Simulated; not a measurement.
Chalcopyrite AgGaSe2, treated with LDA (PAW).

Settings: plane-wave cutoff 520 eV, 8×8×8 k mesh, Fermi–Dirac smearing 0.01 eV, no spin polarisation, scalar-relativistic PAW data made under PBE.

Cell (relaxed at this level):

```cif
data_Ag4Ga4Se8
_chemical_formula_sum 'Ga4 Ag4 Se8'
_space_group_name_H-M_alt 'I-42d'
_space_group_IT_number 122
_space_group_name_Hall 'I -4 2bw'
_cell_length_a 5.83760
_cell_length_b 5.83760
_cell_length_c 11.01716
_cell_angle_alpha 90.000
_cell_angle_beta 90.000
_cell_angle_gamma 90.000
loop_
_atom_site_label
_atom_site_type_symbol
_atom_site_symmetry_multiplicity
_atom_site_Wyckoff_symbol
_atom_site_fract_x
_atom_site_fract_y
_atom_site_fract_z
_atom_site_occupancy
Ga1 Ga 4 b 0.00000 0.00000 0.50000 1
Ag1 Ag 4 a 0.00000 0.00000 0.00000 1
Se1 Se 8 d 0.27351 0.25000 0.12500 1
```
(The calculation used a cell of 8 atoms; values per cell refer to that cell.)

Predict the bulk modulus B0, band gap and pressure derivative B′ of the bulk modulus.


- bulk modulus B0: 67.4 GPa
- band gap: 0.19 eV
- pressure derivative B′ of the bulk modulus: 4.8

Measured, for comparison: band gap 1.83 eV (temperature not stated, not corrected to a static lattice, direct or pseudo-direct at Γ; as tabulated in Ghosh et al. (2024), arXiv:2401.16805).

Note: the bulk modulus comes from volumes at which shape and atoms were relaxed.

Spin–orbit coupling is not included.

Computed values are for the static lattice.
